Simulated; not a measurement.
**SiH₄ (triplet): one geometry, many settings at distance Si1–H2 = 1.660 Å**

What do other methods and options give for SiH₄ (triplet) at this geometry, and how long do they take?

The runs use an electronic-structure code, Gaussian basis; the settings change from run to run.

19 further runs of the same task are left out: 12 that didn't finish, 7 set aside as unsound or not needed.

## Step 1: The geometry

The geometry derives from a PBE0/def2-TZVP stationary point (not a proven minimum). One bond is set to the value named and the two fragments are kept rigid.

5 atoms, charge 0, spin multiplicity 3.

Atoms are counted from 1 here; the program's logs count them from 0.

Bond lengths: Si1–H2 1.660 Å, Si1–H3 1.529 Å, Si1–H4 1.529 Å, Si1–H5 1.529 Å. Angles: H2–Si1–H3 90.0°, H2–Si1–H4 90.0°, H2–Si1–H5 180.0°, H3–Si1–H4 180.0°, H3–Si1–H5 90.0°, H4–Si1–H5 90.0°.

## Step 2: CCSDT on ROHF/6-31G

The input, in.yaml:

```yaml
crystal:
  periodic: [false, false, false]
  atoms:
    - {symbol: Si, position_ang: [0.000031, -0.002910, -0.002890]}
    - {symbol: H, position_ang: [-0.012479, 1.174933, 1.166780]}
    - {symbol: H, position_ang: [-0.016466, -1.080543, 1.082097]}
    - {symbol: H, position_ang: [0.016528, 1.074722, -1.087877]}
    - {symbol: H, position_ang: [0.011556, -1.088017, -1.080466]}
basis:
  gaussian: {orbitals: 6-31G}
magnetization: {spin_polarized: false, initial_magnetization: 2}
correlation: {method: ccsdt, electrons: outside_noble_gas}
scf: {lower_state_search: off}
```

Started as:

```sh
> dft run in.yaml --threads 1 --pin off --events-out ev --progress --plain --max-ram 2393MiB
```

The program printed, shortened:

```text
Functional definition: HF
  name "HF"
  cite "Fock, Z. Phys. 61, 126 (1930) doi:10.1007/BF01340294"
  parent pbe
[...]
459 factors; integrals over basis functions are off by at most 2.9e-8 eV
[...]
mean field -7918.18971116 eV, -290.9881047435 hartree, gradient 1.7e-6 eV, S^2 2.000000; 0 other end points of the search recorded, 0 dependent functions left out
5 core orbitals not correlated: weight in the atoms' cores, before any rotation towards them, 1.000 or more for the frozen orbitals, at most 0.000 for the correlated occupied ones
reference -7918.18971116 eV, -290.9881047435 hartree; 5, 3 occupied and 11, 13 virtual orbitals, 459 factors
second order -1.70637767 eV of doubles, -0.10335952 eV of singles
cycle   1  -2.31669676 eV  change   -5.0e-1 eV  update   7.0e-2
[...]
cycle  13  -2.67587391 eV  change    5.2e-7 eV  update   4.6e-7
Total energy: -7920.86558508 eV, -291.0864412960 hartree
Checks for a lower state left out: stability, starts, cluster_reference, orbital_swaps, neighbouring_geometries, increment
```

Run time: 0.97 s. Hardware: 1 thread of Arm Neoverse V1, shared host.

From the report: correlation -2.6759 eV; T1 0.020; largest double amplitude 0.08.

## Step 3: BCCD(T) on ROHF/6-31G

in.yaml, as its differences from that of step 2:

```diff
@@ -9,5 +9,5 @@
 basis:
-  gaussian: {orbitals: 6-31G}
+  gaussian: {orbitals: 6-31G, fitting: {mean_field: def2-universal-jkfit}}
 magnetization: {spin_polarized: false, initial_magnetization: 2}
-correlation: {method: ccsdt, electrons: outside_noble_gas}
-scf: {lower_state_search: off}
+correlation: {method: bccd_t, electrons: valence}
+output: {forces: true}
```

Same command.

The program printed, shortened:

```text
Functional definition: HF
  name "HF"
  cite "Fock, Z. Phys. 61, 126 (1930) doi:10.1007/BF01340294"
  parent pbe
[...]
200 factors; integrals over basis functions are off by at most 1.0e-1 eV
[...]
mean field -7918.18965349 eV, -290.9881026242 hartree, gradient 2.0e-6 eV, S^2 2.000000; 0 other end points of the search recorded, 0 dependent functions left out
[...]
5 core orbitals not correlated: weight in the atoms' cores, before any rotation towards them, 1.000 or more for the frozen orbitals, at most 0.000 for the correlated occupied ones
reference -7918.18965349 eV, -290.9881026242 hartree; 5, 3 occupied and 11, 13 virtual orbitals, 200 factors
second order -1.70328714 eV of doubles, -0.10332239 eV of singles
cycle   1  -2.32750945 eV  change   -5.2e-1 eV  update   6.8e-2
[...]
cycle  12  -2.62097761 eV  change    1.2e-6 eV  update   7.9e-7
perturbative correction -0.03888066 eV, -0.0014288378 hartree
[...]
Total energy: -7920.84951176 eV, -291.0858506125 hartree
Atom 0 at     0.000031    -0.002910    -0.002890 Å, force    -0.005129     0.482886     0.479535 eV/Å
Atom 1 at    -0.012479     1.174933     1.166780 Å, force     0.003288    -0.309532    -0.307384 eV/Å
Atom 2 at    -0.016466    -1.080543     1.082097 Å, force    -0.006809    -0.186060     0.492803 eV/Å
Atom 3 at     0.016528     1.074722    -1.087877 Å, force     0.003564     0.491551    -0.189432 eV/Å
Atom 4 at     0.011556    -1.088017    -1.080466 Å, force     0.005086    -0.478845    -0.475521 eV/Å
Dipole moment:    -0.000125     0.011803     0.011721 e Å
```

Wall time 0.52 s (1 thread of Arm Neoverse V1, shared host).

From the report: correlation -2.6599 eV; largest double amplitude 0.08.

## Step 4: CCSD(T)/6-31++G**

in.yaml, as its differences from that of step 3:

```diff
@@ -9,5 +9,6 @@
 basis:
-  gaussian: {orbitals: 6-31G, fitting: {mean_field: def2-universal-jkfit}}
+  gaussian: {orbitals: "6-31++G**"}
 magnetization: {spin_polarized: false, initial_magnetization: 2}
-correlation: {method: bccd_t, electrons: valence}
+hamiltonian: {xc: {name: PBE0}}
+correlation: {method: ccsd_t, electrons: valence, diis_vectors: 4}
 output: {forces: true}
```

Launched as before.

The program printed, shortened:

```text
Functional definition: PBE0
  name "PBE0"
  cite "Adamo & Barone, J. Chem. Phys. 110, 6158 (1999) doi:10.1063/1.478522"
  cite "Perdew, Burke & Ernzerhof, Phys. Rev. Lett. 77, 3865 (1996) doi:10.1103/PhysRevLett.77.3865"
  parent pbe
[...]
419 factors; integrals over basis functions are off by at most 1.9e-3 eV
[...]
mean field -7933.74054649 eV, -291.5595874010 hartree, gradient 1.1e-6 eV, S^2 2.000000; 0 other end points of the search recorded, 0 dependent functions left out
5 core orbitals not correlated: weight in the atoms' cores, before any rotation towards them, 1.000 or more for the frozen orbitals, at most 0.000 for the correlated occupied ones
reference -7919.16440714 eV, -291.0239241599 hartree; 5, 3 occupied and 37, 39 virtual orbitals, 419 factors
second order -3.16716047 eV of doubles, -0.17174991 eV of singles
cycle   1  -3.83347536 eV  change   -4.9e-1 eV  update   5.8e-2
[...]
cycle  12  -4.05663224 eV  change    9.7e-7 eV  update   1.5e-6
perturbative correction -0.10724592 eV, -0.0039412149 hartree
[...]
Total energy: -7923.32828530 eV, -291.1769438598 hartree
Atom 0 at     0.000031    -0.002910    -0.002890 Å, force    -0.004691     0.441643     0.438578 eV/Å
Atom 1 at    -0.012479     1.174933     1.166780 Å, force     0.008566    -0.806462    -0.800865 eV/Å
Atom 2 at    -0.016466    -1.080543     1.082097 Å, force     0.000698     0.304567    -0.000848 eV/Å
Atom 3 at     0.016528     1.074722    -1.087877 Å, force    -0.003946     0.001248     0.304541 eV/Å
Atom 4 at     0.011556    -1.088017    -1.080466 Å, force    -0.000627     0.059004     0.058594 eV/Å
Dipole moment:    -0.000212     0.019930     0.019792 e Å
```

Run time: 4.5 s. Hardware: 1 thread of Arm Neoverse V1, shared host.

From the report: correlation -4.1639 eV; T1 0.018; largest double amplitude 0.07. The orbitals are Kohn-Sham ones, so correlation energy and T1 don't compare with those on Hartree-Fock orbitals.

## Step 5: MP2 on UHF/STO-3G

in.yaml, as its differences from that of step 4:

```diff
@@ -9,6 +9,4 @@
 basis:
-  gaussian: {orbitals: "6-31++G**"}
-magnetization: {spin_polarized: false, initial_magnetization: 2}
-hamiltonian: {xc: {name: PBE0}}
-correlation: {method: ccsd_t, electrons: valence, diis_vectors: 4}
-output: {forces: true}
+  gaussian: {orbitals: STO-3G}
+magnetization: {spin_polarized: true, initial_magnetization: 2}
+correlation: {method: mp2, electrons: outside_noble_gas}
```

Launched as before.

The program printed:

```text
Functional definition: HF
  name "HF"
  cite "Fock, Z. Phys. 61, 126 (1930) doi:10.1007/BF01340294"
  parent pbe
  exchange = exact_x
  correlation = 0
145 factors; integrals over basis functions are off by at most 1.5e-5 eV
mean field evaluation 1: about -7826.5751 eV, gradient 4.8e0 eV
mean field evaluation 2: about -7826.5939 eV, gradient 4.8e0 eV
mean field evaluation 4: about -7826.9208 eV, gradient 7.8e-1 eV
mean field evaluation 8: about -7826.9408 eV, gradient 1.4e-2 eV
mean field -7826.94080985 eV, -287.6347694709 hartree, gradient 9.9e-7 eV, S^2 2.033357; 0 other end points of the search recorded, 0 dependent functions left out
5 core orbitals not correlated: weight in the atoms' cores, before any rotation towards them, 0.999 or more for the frozen orbitals, at most 0.000 for the correlated occupied ones
reference -7826.94080985 eV, -287.6347694709 hartree; 5, 3 occupied and 3, 5 virtual orbitals, 145 factors
second order -1.21547262 eV of doubles, -0.00000000 eV of singles
Total energy: -7828.15628247 eV, -287.6794372660 hartree
```

It took 0.06 s on 1 thread of Arm Neoverse V1, shared host.

From the report: ⟨S²⟩ of the determinant 2.033 (pure triplet: 2.00).

## Step 6: BCCD(T) on ROHF/def2-SVP

in.yaml, as its differences from that of step 5:

```diff
@@ -9,4 +9,5 @@
 basis:
-  gaussian: {orbitals: STO-3G}
-magnetization: {spin_polarized: true, initial_magnetization: 2}
-correlation: {method: mp2, electrons: outside_noble_gas}
+  gaussian: {orbitals: def2-SVP}
+magnetization: {spin_polarized: false, initial_magnetization: 2}
+correlation: {method: bccd_t, electrons: all}
+output: {forces: true}
```

Same command.

The program printed, shortened:

```text
Functional definition: HF
  name "HF"
  cite "Fock, Z. Phys. 61, 126 (1930) doi:10.1007/BF01340294"
  parent pbe
[...]
375 factors; integrals over basis functions are off by at most 1.2e-3 eV
[...]
mean field -7917.24100489 eV, -290.9532404311 hartree, gradient 2.3e-6 eV, S^2 2.000000; 2 other end points of the search recorded, 0 dependent functions left out
[...]
reference -7917.24100489 eV, -290.9532404311 hartree; 10, 8 occupied and 28, 30 virtual orbitals, 375 factors
second order -3.58012235 eV of doubles, -0.10929770 eV of singles
cycle   1  -4.29155134 eV  change   -6.0e-1 eV  update   6.2e-2
[...]
cycle  13  -4.52444428 eV  change    5.5e-7 eV  update   5.0e-7
perturbative correction -0.12279587 eV, -0.0045126651 hartree
[...]
Total energy: -7921.88824505 eV, -291.1240233568 hartree
Atom 0 at     0.000031    -0.002910    -0.002890 Å, force    -0.005588     0.526111     0.522460 eV/Å
Atom 1 at    -0.012479     1.174933     1.166780 Å, force     0.008508    -0.801082    -0.795523 eV/Å
Atom 2 at    -0.016466    -1.080543     1.082097 Å, force    -0.000316     0.225222     0.063550 eV/Å
Atom 3 at     0.016528     1.074722    -1.087877 Å, force    -0.002767     0.065104     0.224761 eV/Å
Atom 4 at     0.011556    -1.088017    -1.080466 Å, force     0.000163    -0.015355    -0.015249 eV/Å
Dipole moment:    -0.000210     0.019814     0.019677 e Å
```

Wall time 6 s (1 thread of Arm Neoverse V1, shared host).

From the report: correlation -4.6472 eV; largest double amplitude 0.07.

## Step 7: BCCD(T) on ROHF/6-31G

in.yaml, as its differences from that of step 6:

```diff
@@ -9,5 +9,5 @@
 basis:
-  gaussian: {orbitals: def2-SVP}
+  gaussian: {orbitals: 6-31G}
 magnetization: {spin_polarized: false, initial_magnetization: 2}
-correlation: {method: bccd_t, electrons: all}
+correlation: {method: bccd_t, electrons: valence}
 output: {forces: true}
```

The command is unchanged.

The program printed, shortened:

```text
Functional definition: HF
  name "HF"
  cite "Fock, Z. Phys. 61, 126 (1930) doi:10.1007/BF01340294"
  parent pbe
[...]
268 factors; integrals over basis functions are off by at most 2.0e-4 eV
[...]
mean field -7918.18957096 eV, -290.9880995910 hartree, gradient 1.6e-6 eV, S^2 2.000000; 0 other end points of the search recorded, 0 dependent functions left out
5 core orbitals not correlated: weight in the atoms' cores, before any rotation towards them, 1.000 or more for the frozen orbitals, at most 0.000 for the correlated occupied ones
reference -7918.18957096 eV, -290.9880995910 hartree; 5, 3 occupied and 11, 13 virtual orbitals, 268 factors
second order -1.70635967 eV of doubles, -0.10335573 eV of singles
cycle   1  -2.32799998 eV  change   -5.1e-1 eV  update   6.8e-2
[...]
cycle  12  -2.62052609 eV  change    1.1e-6 eV  update   8.4e-7
perturbative correction -0.03890668 eV, -0.0014297942 hartree
[...]
Total energy: -7920.84900373 eV, -291.0858319427 hartree
Atom 0 at     0.000031    -0.002910    -0.002890 Å, force    -0.005125     0.482555     0.479206 eV/Å
Atom 1 at    -0.012479     1.174933     1.166780 Å, force     0.003293    -0.310040    -0.307888 eV/Å
Atom 2 at    -0.016466    -1.080543     1.082097 Å, force    -0.006799    -0.185327     0.492161 eV/Å
Atom 3 at     0.016528     1.074722    -1.087877 Å, force     0.003553     0.490914    -0.188694 eV/Å
Atom 4 at     0.011556    -1.088017    -1.080466 Å, force     0.005078    -0.478102    -0.474784 eV/Å
Dipole moment:    -0.000126     0.011839     0.011757 e Å
```

Run time: 0.64 s. Hardware: 1 thread of Arm Neoverse V1, shared host.

From the report: correlation -2.6594 eV; largest double amplitude 0.08.

## Step 8: BCCD(T) on ROHF/6-31++G**

in.yaml, as its differences from that of step 7:

```diff
@@ -9,5 +9,4 @@
 basis:
-  gaussian: {orbitals: 6-31G}
+  gaussian: {orbitals: "6-31++G**"}
 magnetization: {spin_polarized: false, initial_magnetization: 2}
 correlation: {method: bccd_t, electrons: valence}
-output: {forces: true}
```

The command is unchanged.

The program printed, shortened:

```text
Functional definition: HF
  name "HF"
  cite "Fock, Z. Phys. 61, 126 (1930) doi:10.1007/BF01340294"
  parent pbe
[...]
419 factors; integrals over basis functions are off by at most 1.9e-3 eV
[...]
mean field -7919.29230648 eV, -291.0286243740 hartree, gradient 5.1e-6 eV, S^2 2.000000; 1 other end points of the search recorded, 0 dependent functions left out
determinant -7919.29230648 eV, -291.0286243740 hartree, with singles and doubles -7923.30264926 eV, -291.1760017530 hartree
determinant -7916.09084749 eV, -290.9109729261 hartree, with singles and doubles -7920.22249890 eV, -291.0628083149 hartree
5 core orbitals not correlated: weight in the atoms' cores, before any rotation towards them, 1.000 or more for the frozen orbitals, at most 0.000 for the correlated occupied ones
reference -7919.29230648 eV, -291.0286243740 hartree; 5, 3 occupied and 37, 39 virtual orbitals, 419 factors
second order -3.08352727 eV of doubles, -0.10465035 eV of singles
cycle   1  -3.96975054 eV  change   -1.7e-1 eV  update   1.7e-2
[...]
cycle   9  -3.97688118 eV  change   -6.4e-6 eV  update   7.4e-6
perturbative correction -0.10208994 eV, -0.0037517361 hartree
Total energy: -7923.37127760 eV, -291.1785237980 hartree
```

It took 1.6 s on 1 thread of Arm Neoverse V1, shared host.

From the report: correlation -4.0790 eV; largest double amplitude 0.07.

## Step 9: BCCD(T) on ROHF/6-31G

in.yaml, as its differences from that of step 8:

```diff
@@ -9,4 +9,4 @@
 basis:
-  gaussian: {orbitals: "6-31++G**"}
+  gaussian: {orbitals: 6-31G}
 magnetization: {spin_polarized: false, initial_magnetization: 2}
-correlation: {method: bccd_t, electrons: valence}
+correlation: {method: bccd_t, electrons: all}
```

Launched as before.

The program printed, shortened:

```text
Functional definition: HF
  name "HF"
  cite "Fock, Z. Phys. 61, 126 (1930) doi:10.1007/BF01340294"
  parent pbe
[...]
268 factors; integrals over basis functions are off by at most 2.0e-4 eV
[...]
mean field -7918.18957096 eV, -290.9880995910 hartree, gradient 1.6e-6 eV, S^2 2.000000; 0 other end points of the search recorded, 0 dependent functions left out
reference -7918.18957096 eV, -290.9880995910 hartree; 10, 8 occupied and 11, 13 virtual orbitals, 268 factors
second order -1.80248097 eV of doubles, -0.10346478 eV of singles
cycle   1  -2.41669222 eV  change   -5.1e-1 eV  update   6.8e-2
[...]
cycle  11  -2.70843381 eV  change   -3.2e-6 eV  update   2.5e-6
perturbative correction -0.04257327 eV, -0.0015645389 hartree
Total energy: -7920.94057804 eV, -291.0891972366 hartree
```

It took 0.66 s on 1 thread of Arm Neoverse V1, shared host.

From the report: correlation -2.7510 eV; largest double amplitude 0.08.

## Step 10: CCSD on ROHF/aug-cc-pVDZ

in.yaml, as its differences from that of step 9:

```diff
@@ -9,4 +9,5 @@
 basis:
-  gaussian: {orbitals: 6-31G}
+  gaussian: {orbitals: aug-cc-pVDZ}
 magnetization: {spin_polarized: false, initial_magnetization: 2}
-correlation: {method: bccd_t, electrons: all}
+correlation: {method: ccsd, electrons: outside_noble_gas}
+accuracy: high
```

Launched as before.

The program printed, shortened:

```text
Functional definition: HF
  name "HF"
  cite "Fock, Z. Phys. 61, 126 (1930) doi:10.1007/BF01340294"
  parent pbe
[...]
1284 factors; integrals over basis functions are off by at most 3.9e-9 eV
[...]
mean field -7919.72627321 eV, -291.0445723572 hartree, gradient 1.6e-8 eV, S^2 2.000000; 3 other end points of the search recorded, 0 dependent functions left out
determinant -7919.72627321 eV, -291.0445723572 hartree, with singles and doubles -7924.34835732 eV, -291.2144308152 hartree
determinant -7916.51633906 eV, -290.9266094530 hartree, with singles and doubles -7921.21872585 eV, -291.0994189801 hartree
5 core orbitals not correlated: weight in the atoms' cores, before any rotation towards them, 1.000 or more for the frozen orbitals, at most 0.000 for the correlated occupied ones
reference -7919.72627321 eV, -291.0445723572 hartree; 5, 3 occupied and 53, 55 virtual orbitals, 1284 factors
second order -3.60597950 eV of doubles, -0.11582454 eV of singles
cycle   1  -4.58640023 eV  change   -1.3e-1 eV  update   1.6e-2
[...]
cycle  21  -4.59365007 eV  change   4.7e-10 eV  update  4.9e-10
Total energy: -7924.31992328 eV, -291.2133858834 hartree
```

It took 4.5 s on 1 thread of Arm Neoverse V1, shared host; peak memory 0.35 GiB.

From the report: correlation -4.5937 eV; T1 0.024; largest double amplitude 0.06.

## Step 11: All runs side by side

Where basis and cores are those of an earlier FCI/6-31G run (-7920.8649 eV), and the state is the same kind, the miss against it is given.

```csv
level,correlated,functions,energy (eV),from FCI (meV),time
CCSDT on ROHF/6-31G,outside noble gas,21,-7920.8656,-0.7,0.97 s
BCCD(T) on ROHF/6-31G,valence,21,-7920.8495,15.4,0.52 s
CCSD(T)/6-31++G** (on PBE0 orbitals),valence,47,-7923.3283,,4.5 s
MP2 on UHF/STO-3G,outside noble gas,13,-7828.1563,,0.06 s
BCCD(T) on ROHF/def2-SVP,all,38,-7921.8882,,6 s
BCCD(T) on ROHF/6-31G,valence,21,-7920.8490,15.9,0.64 s
BCCD(T) on ROHF/6-31++G**,valence,47,-7923.3713,,1.6 s
BCCD(T) on ROHF/6-31G,all,21,-7920.9406,,0.66 s
CCSD on ROHF/aug-cc-pVDZ,outside noble gas,63,-7924.3199,,4.5 s
```

## Step 12: What came out

| quantity | value |
| --- | --- |
| runs | 9 |
| quickest | MP2 on UHF/STO-3G, 0.06 s |
| slowest | BCCD(T) on ROHF/def2-SVP, 6 s |

**Reading.** Total energies in different bases, with other cores or another treatment of relativity can't be set against each other. BCCD(T) on ROHF/def2-SVP took 100 times as long as MP2 on UHF/STO-3G; the jobs differ in more than the method. Among the correlated runs with a miss given, it spans -1 to +16 meV.
